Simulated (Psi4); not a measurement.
# CCSD(T)/aug-cc-pVTZ run of H2O (water)

What is the vertical electron affinity of H2O (water) at CCSD(T)/aug-cc-pVTZ? 

Program for the calculation: Psi4 1.11.

3 further runs of the same task are left out: 3 set aside as unsound or not needed.

**Experimental background.**

The water molecule has been measured as vapour, isolated in solid neon, and enclosed singly in $\mathrm{C_{60}}$, where the cage alters its properties.

Infrared absorption of solid $\mathrm{H_2O@C_{60}}$ at 5 K puts the bending fundamental $\nu_2$ at $1569.2\ \mathrm{cm^{-1}}$ for ortho and $1571.0\ \mathrm{cm^{-1}}$ for para water, and the symmetric stretch $\nu_1$ at $3573.2$ and $3573.7\ \mathrm{cm^{-1}}$ respectively [2]. The antisymmetric stretch $\nu_3$, an average of two rovibrational lines, is $3659.6\ \mathrm{cm^{-1}}$ [2]. Combination bands lie at $5205.2$ ($\nu_2+\nu_3$), $6716.6$ ($2\nu_2+\nu_3$, 10 K) and $7065.8\ \mathrm{cm^{-1}}$ ($\nu_1+\nu_3$) [2]. The overtones $2\nu_2$, $3105.5\ \mathrm{cm^{-1}}$ at 10 K, and $2\nu_1$, $7027.0\ \mathrm{cm^{-1}}$, are estimates from para lines less their rotational energy [2]. Relative to free water, the cage lowers the bend and its overtone by 1.6% and the other frequencies by about 2.4% [2]. In solid neon at 6.5 K, a water band in the bending region appears at $1595.9\ \mathrm{cm^{-1}}$ [3]. Anharmonicity places the fundamentals of free water below its harmonic wavenumbers, by roughly $180\ \mathrm{cm^{-1}}$ for the stretches and $50\ \mathrm{cm^{-1}}$ for the bend, and the cage shift is additional.

The caged molecule also absorbs at $110\ \mathrm{cm^{-1}}$ through quantised motion of its centre of mass [2]. Fitted ground-state rotational constants, which absorb translation–rotation coupling, are $A=24.15\pm0.17$, $B=15.3\pm0.8$ and $C=8.48\pm0.07\ \mathrm{cm^{-1}}$ [2]. The dipole moment is $0.50\pm0.05$ D from infrared intensities, against $0.51\pm0.05$ D from earlier dielectric measurements [2]. Both are about a quarter of the free-molecule value, a reduction ascribed to the opposing dipole induced in the cage [2].

For $\mathrm{H_2{}^{17}O}$ vapour at 0.1–0.3 Pa, Lamb-dip spectroscopy gives $216698971.73\pm0.02$ MHz for the $1_{11}\leftarrow0_{00}$ line of the $(200)\leftarrow(000)$ overtone, with hyperfine structure removed [4]. This is a single rovibrational line, not the band origin. The $^{17}\mathrm{O}$ quadrupole coupling constants in the excited (200) state are $\chi_{aa}=-8.86\pm0.09$ and $\chi_{bb}=-1.86\pm0.14$ MHz, with $3\sigma$ uncertainties [4].

Electron impact gives an appearance energy of $12.6\pm0.5$ eV for $\mathrm{H_2O^+}$, measured on residual water from a copper carboxylate sample [5]. Emission from excited $\mathrm{H_2O^+}$ in high bending levels begins at $15.8\pm0.3$ eV, compared with an earlier $15.0\pm0.5$ eV [1]; these are not lowest ionisation energies.

Dissociation to $\mathrm{OH}(A\,^2\Sigma^+)$ has an emission threshold of $9.4\pm0.3$ eV, just above the thermochemical minimum, while an earlier measurement gave $9.0\pm0.3$ eV [1]. The two agree within their uncertainties. Balmer-$\alpha$ emission from the hydrogen fragment starts at $17.74\pm0.3$ eV, and emission from $\mathrm{OH^+}(A\,^3\Pi)$ at about $23.0\pm0.3$ eV [1]. The latter exceeds its thermochemical minimum by more than 1 eV, so it is better read as an onset of detectable emission than as a reaction energy.

Sources

[1] "Diagnostics of collisions between electrons and water molecules in near-ultraviolet and visible wavelengths" (2019, arXiv:1909.08878)
[2] "Infrared spectroscopy of endohedral water in C$_{60}$" (2021, arXiv:2102.06389)
[3] "Separate silicate and carbonaceous solids formed from mixed atomic and molecular species diffusing in neon ice" (2020, arXiv:2002.10728)
[4] "Hyperfine-Resolved Near-Infrared Spectra of H217O" (2021, doi:10.1021/acs.jpca.1c05681)
[5] "Electron interaction with copper(II) carboxylate compounds" (2018, doi:10.3762/bjnano.9.38)

This is context; the session makes no direct comparison.

## (1) The system as given

H2O has 3 atoms, charge 0, and is taken as a singlet. As SMILES, `O`. Geometry: relaxed at PBE0-D4/def2-TZVP.

Bond lengths: O1–H2 0.960 Å, O1–H3 0.960 Å. Angles: H2–O1–H3 105.1°.

## (2) A single-point energy at CCSD(T)/aug-cc-pVTZ

job.inp reads:

```
memory 1.6 GB

molecule {
  O
  H 1 0.959561
  H 1 0.959519 2 105.05009
  symmetry c1
  no_reorient
  no_com
}

set {
  basis aug-cc-pVTZ
  puream true
  e_convergence 1e-09
  d_convergence 1e-08
  scf_type pk
  num_frozen_docc 1
}

E = energy('ccsd(t)')
```

Command:

```console
$ psi4 -n 1 job.inp job.out
```

job.out:

```text
Psi4 1.11 release

   => Loading Basis Set <=

    Name: AUG-CC-PVTZ
    Role: ORBITAL
    Keyword: BASIS

         ---------------------------------------------------------
                                   SCF
                              RHF Reference
                        1 Threads,   1525 MiB Core
         ---------------------------------------------------------

  ==> Geometry <==

    Molecular point group: c1
    Full point group: Cs

    Geometry (in Angstrom), charge = 0, multiplicity = 1:

       Center              X                  Y                   Z               Mass
    ------------   -----------------  -----------------  -----------------  -----------------
         O            0.051850536804     0.039752668911     0.000000000000    15.994914619570
         H            0.051850536804    -0.919808331089     0.000000000000     1.007825032230
         H           -0.874756182767     0.288904627774     0.000000000000     1.007825032230

  Running in c1 symmetry.

  Rotational constants: A =     27.63130  B =     14.42217  C =      9.47611 [cm^-1]
  Rotational constants: A = 828365.62999  B = 432365.84697  C = 284086.67012 [MHz]
  Nuclear repulsion =    9.171301060888933

  Charge       = 0
  Multiplicity = 1
  Electrons    = 10
  Nalpha       = 5
  Nbeta        = 5

  ==> Algorithm <==

  SCF Algorithm Type is PK.
  DIIS enabled.
  MOM disabled.
  Fractional occupation disabled.
  Guess Type is SAD.
  Energy threshold   = 1.00e-09
  Density threshold  = 1.00e-08
  Integral threshold = 1.00e-12

  ==> Primary Basis <==

  Basis Set: AUG-CC-PVTZ
    Blend: AUG-CC-PVTZ
    Number of shells: 32
    Number of basis functions: 92
    Number of Cartesian functions: 105
    Spherical Harmonics?: true
    Max angular momentum: 3

  ==> Integral Setup <==

  Using in-core PK algorithm.
   Calculation information:
      Number of atoms:                   3
      Number of AO shells:              32
      Number of primitives:             52
      Number of atomic orbitals:       105
      Number of basis functions:        92

      Integral cutoff                 1.00e-12
      Number of threads:                 1

  Performing in-core PK
  Using 18305562 doubles for integral storage.
  We computed 139656 shell quartets total.
  Whereas there are 139656 unique shell quartets.

  ==> DiskJK: Disk-Based J/K Matrices <==

    J tasked:                  Yes
    K tasked:                  Yes
    wK tasked:                  No
    Memory [MiB]:             1144
    Schwarz Cutoff:          1E-12

  Minimum eigenvalue in the overlap matrix is 3.8559286909E-04.
  Reciprocal condition number of the overlap matrix is 5.6418452848E-05.
    Using symmetric orthogonalization.

  ==> Pre-Iterations <==

  SCF Guess: Superposition of Atomic Densities via on-the-fly atomic UHF (no occupation information).

   -------------------------
    Irrep   Nso     Nmo
   -------------------------
     A         92      92
   -------------------------
    Total      92      92
   -------------------------

  ==> Iterations <==

                        Total Energy        Delta E     RMS |[F,P]|

   @RHF iter SAD:   -75.47486573785790   -7.54749e+01   0.00000e+00
   @RHF iter   1:   -75.97619881762907   -5.01333e-01   5.09196e-03 ADIIS/DIIS
   @RHF iter   2:   -76.02866804959001   -5.24692e-02   3.46872e-03 ADIIS/DIIS
   @RHF iter   3:   -76.06005123631141   -3.13832e-02   2.40965e-04 ADIIS/DIIS
   @RHF iter   4:   -76.06044915550007   -3.97919e-04   5.60813e-05 DIIS
   @RHF iter   5:   -76.06047339412322   -2.42386e-05   1.28029e-05 DIIS
   @RHF iter   6:   -76.06047538765826   -1.99354e-06   2.80831e-06 DIIS
   @RHF iter   7:   -76.06047549338327   -1.05725e-07   5.09025e-07 DIIS
   @RHF iter   8:   -76.06047549642173   -3.03847e-09   8.41121e-08 DIIS
   @RHF iter   9:   -76.06047549648804   -6.63078e-11   2.10318e-08 DIIS
   @RHF iter  10:   -76.06047549649176   -3.72324e-12   3.03671e-09 DIIS
  Energy and wave function converged.

  ==> Post-Iterations <==

    Orbital Energies [Eh]
    ---------------------

    Doubly Occupied:

       1A    -20.567363     2A     -1.352030     3A     -0.717618
       4A     -0.583457     5A     -0.510014

    Virtual:

       6A      0.029449     7A      0.047642     8A      0.136030
       9A      0.158536    10A      0.175013    11A      0.182848
      12A      0.227593    13A      0.244871    14A      0.265054
      15A      0.301069    16A      0.310801    17A      0.365688
      18A      0.437706    19A      0.466398    20A      0.599894
      21A      0.657666    22A      0.708732    23A      0.721873
      24A      0.731631    25A      0.830198    26A      0.845699
      27A      0.891462    28A      0.912815    29A      0.919335
      30A      0.922124    31A      0.930164    32A      0.963509
      33A      1.021716    34A      1.043927    35A      1.083167
      36A      1.109650    37A      1.175663    38A      1.181050
      39A      1.260209    40A      1.511105    41A      1.541380
      42A      1.586040    43A      1.802984    44A      1.813591
      45A      1.989117    46A      2.117468    47A      2.262068
      48A      2.316356    49A      2.325251    50A      2.418059
      51A      2.419465    52A      2.442075    53A      2.477587
      54A      2.678375    55A      2.698540    56A      2.770187
      57A      2.824469    58A      2.884469    59A      3.652093
      60A      3.749701    61A      4.015023    62A      4.085266
      63A      4.175913    64A      4.244471    65A      4.298847
      66A      4.378230    67A      4.381371    68A      4.404630
      69A      4.512741    70A      4.722032    71A      4.840158
      72A      5.141031    73A      5.154820    74A      5.262664
      75A      5.328602    76A      5.521454    77A      5.675783
      78A      6.170754    79A      6.516874    80A      6.709233
      81A      6.889308    82A      7.134276    83A      7.252198
      84A      7.312106    85A      7.319162    86A      7.320214
      87A      7.356948    88A      7.537986    89A      7.911497
      90A      7.919258    91A      8.800295    92A     15.766238

    Final Occupation by Irrep:
              A
    DOCC [     5 ]
    NA   [     5 ]
    NB   [     5 ]

  @RHF Final Energy:   -76.06047549649176

   => Energetics <=

    Nuclear Repulsion Energy =              9.1713010608889327
    One-Electron Energy =                -123.0025887027433384
    Two-Electron Energy =                  37.7708121453626404
    Total Energy =                        -76.0604754964917618

Computation Completed

Properties will be evaluated at   0.000000,   0.000000,   0.000000 [a0]

Properties computed using the SCF density matrix

 Multipole Moments:

 ------------------------------------------------------------------------------------
     Multipole            Electronic (a.u.)      Nuclear  (a.u.)        Total (a.u.)
 ------------------------------------------------------------------------------------

 L = 1.  Multiply by 2.5417464519 to convert [e a0] to [Debye]
 Dipole X            :          0.1543683           -0.7711998           -0.6168315
 Dipole Y            :          0.1183598           -0.5912620           -0.4729021
 Dipole Z            :          0.0000000            0.0000000            0.0000000
 Magnitude           :                                                    0.7772500

 ------------------------------------------------------------------------------------

	total time  =          2 seconds =       0.03 minutes
 MINTS: Wrapper to libmints.

   Calculation information:
      Number of threads:                 1
      Number of atoms:                   3
      Number of AO shells:              32
      Number of SO shells:              32
      Number of primitives:             52
      Number of atomic orbitals:       105
      Number of basis functions:        92

      Number of irreps:                  1
      Integral cutoff                 1.00e-12
      Number of functions per irrep: [  92 ]

 OEINTS: Overlap, kinetic, potential, dipole, and quadrupole integrals
         stored in file 35.

      Computing two-electron integrals...done
      Computed 3816699 non-zero two-electron integrals.
        Stored in file 33.

	Wfn Parameters:
	--------------------
	Wavefunction         = CCSD_T
	Number of irreps     = 1
	Number of MOs        = 92
	Number of active MOs = 91
	AO-Basis             = NONE
	Semicanonical        = false
	Reference            = RHF
	Print Level          = 1

	IRREP	# MOs	# FZDC	# DOCC	# SOCC	# VIRT	# FZVR
	-----	-----	------	------	------	------	------
	 A	   92	    1	    4	    0	    87	    0
	Transforming integrals...
	IWL integrals will be deleted.
	(OO|OO)...
	Presorting SO-basis two-electron integrals.
	Sorting File: SO Ints (nn|nn) nbuckets = 1
	Constructing frozen core operators
	Starting first half-transformation.
	Sorting half-transformed integrals.
	First half integral transformation complete.
	Starting second half-transformation.
	Two-electron integral transformation complete.
	(OO|OV)...
	Starting second half-transformation.
	Two-electron integral transformation complete.
	(OO|VV)...
	Starting second half-transformation.
	Two-electron integral transformation complete.
	(OV|OO)...
	Starting first half-transformation.
	Sorting half-transformed integrals.
	First half integral transformation complete.
	Starting second half-transformation.
	Two-electron integral transformation complete.
	(OV|OV)...
	Starting second half-transformation.
	Two-electron integral transformation complete.
	(OV|VV)...
	Starting second half-transformation.
	Two-electron integral transformation complete.
	(VV|OO)...
	Starting first half-transformation.
	Sorting half-transformed integrals.
	First half integral transformation complete.
	Starting second half-transformation.
	Two-electron integral transformation complete.
	(VV|OV)...
	Starting second half-transformation.
	Two-electron integral transformation complete.
	(VV|VV)...
	Starting second half-transformation.
	Two-electron integral transformation complete.
	Frozen core energy     =    -61.31141235558318

	Size of irrep 0 of <ab|cd> integrals:     57.290 (MW) /    458.318 (MB)
	Total:                                    57.290 (MW) /    458.318 (MB)

	Size of irrep 0 of <ia|bc> integrals:      2.634 (MW) /     21.072 (MB)
	Total:                                     2.634 (MW) /     21.072 (MB)

	Size of irrep 0 of tijab amplitudes:       0.121 (MW) /      0.969 (MB)
	Total:                                     0.121 (MW) /      0.969 (MB)

	Nuclear Rep. energy          =      9.17130106088893
	SCF energy                   =    -76.06047549649176
	One-electron energy          =    -41.51448863330123
	Two-electron energy          =     17.59412443150330
	Reference energy             =    -76.06047549649217

	total time  =          6 seconds =       0.10 minutes
            **************************
            *                        *
            *        CCENERGY        *
            *                        *
            **************************

    Nuclear Rep. energy (wfn)     =    9.171301060888933
    SCF energy          (wfn)     =  -76.060475496491762
    Reference energy    (file100) =  -76.060475496492174

    Input parameters:
    -----------------
    Wave function   =     CCSD_T
    Reference wfn   =     RHF
    Brueckner       =     No
    Memory (Mbytes) =     1600.0
    Maxiter         =     50
    R_Convergence   =     1.0e-07
    E_Convergence   =     1.0e-09
    Restart         =     Yes
    DIIS            =     Yes
    AO Basis        =     NONE
    ABCD            =     NEW
    Cache Level     =     2
    Cache Type      =     LOW
    Print Level     =     1
    Num. of threads =     1
    # Amps to Print =     10
    Print MP2 Amps? =     No
    Analyze T2 Amps =     No
    Print Pair Ener =     No
    Local CC        =     No
    SCS-MP2         =     False
    SCSN-MP2        =     False
    SCS-CCSD        =     False

MP2 correlation energy -0.2684928192699989
                Solving CC Amplitude Equations
                ------------------------------
  Iter             Energy              RMS        T1Diag      D1Diag    New D1Diag    D2Diag
  ----     ---------------------    ---------   ----------  ----------  ----------   --------
     0        -0.268492819269999    0.000e+00    0.000000    0.000000    0.000000    0.117499
     1        -0.267042346279411    3.549e-02    0.008529    0.017267    0.017267    0.120241
     2        -0.271975986220231    1.240e-02    0.008373    0.017120    0.017120    0.124668
     3        -0.273296102120359    4.866e-03    0.009719    0.020381    0.020381    0.126775
     4        -0.273165669005050    1.022e-03    0.009895    0.020855    0.020855    0.126941
     5        -0.273180745092665    3.728e-04    0.009991    0.021149    0.021149    0.126992
     6        -0.273185722451668    9.232e-05    0.010014    0.021228    0.021228    0.126987
     7        -0.273183470716801    3.110e-05    0.010019    0.021245    0.021245    0.126978
     8        -0.273183200326611    8.749e-06    0.010020    0.021251    0.021251    0.126977
     9        -0.273183286608098    2.795e-06    0.010021    0.021252    0.021252    0.126977
    10        -0.273183118132768    1.096e-06    0.010021    0.021252    0.021252    0.126977
    11        -0.273183142409558    3.578e-07    0.010021    0.021252    0.021252    0.126977
    12        -0.273183135005636    1.399e-07    0.010021    0.021252    0.021252    0.126977
    13        -0.273183135464346    4.295e-08    0.010021    0.021252    0.021252    0.126977
    14        -0.273183136386343    1.168e-08    0.010021    0.021252    0.021252    0.126977

    Iterations converged.

    Largest TIA Amplitudes:
              3   3        -0.0150498899
              3   9        -0.0129675324
              2   2         0.0085416003
              2  10        -0.0078592745
              1  39         0.0054256919
              3  56         0.0042722789
              1  28         0.0037746135
              3  20        -0.0036872575
              1  65         0.0035601908
              2  64         0.0033939370

    Largest TIjAb Amplitudes:
      1   1  13  13        -0.0213020994
      2   2  21  21        -0.0200797325
      3   3  29  29        -0.0155651908
      1   1  13  28         0.0154398187
      1   1  28  13         0.0154398187
      1   1  14  14        -0.0148614768
      2   2  14  14        -0.0138189741
      3   3  23  23        -0.0135619372
      1   1  28  28        -0.0132079095
      1   2  13  21        -0.0128484089

    SCF energy       (wfn)                    =  -76.060475496491762
    Reference energy (file100)                =  -76.060475496492174

    Opposite-spin MP2 correlation energy      =   -0.203325055165372
    Same-spin MP2 correlation energy          =   -0.065167764104626
    Singles MP2 correlation energy            =   -0.000000000000000
    MP2 correlation energy                    =   -0.268492819269999
      * MP2 total energy                      =  -76.328968315762168

    Opposite-spin CCSD correlation energy     =   -0.215302575148005
    Same-spin CCSD correlation energy         =   -0.057880561238339
    Singles CCSD correlation energy           =    0.000000000000000
    CCSD correlation energy                   =   -0.273183136386343
      * CCSD total energy                     =  -76.333658632878510

            **************************
            *                        *
            *        CCTRIPLES       *
            *                        *
            **************************

    Wave function   =    CCSD_T
    Reference wfn   =      RHF

    Nuclear Rep. energy (wfn)                =    9.171301060888933
    SCF energy          (wfn)                =  -76.060475496491762
    Reference energy    (file100)            =  -76.060475496492174
    CCSD energy         (file100)            =   -0.273183136386343
    Total CCSD energy   (file100)            =  -76.333658632878510

    Number of ijk index combinations:               20
    Approx. words needed per explicit thread:         2634012
    Number of threads for explicit ijk threading:    1

    MKL num_threads set to 1 for explicit threading.

    (T) energy                                =   -0.008644333959915
      * CCSD(T) total energy                  =  -76.342302966838432

    Psi4 run time: 0:00:19.16
```

It took 21 s on 1 thread of Intel Xeon Platinum 8259CL at 2.50GHz (Skylake/Cascade Lake), shared host; peak memory 1.1 GiB.

(Part 1 of 2 ends here.)
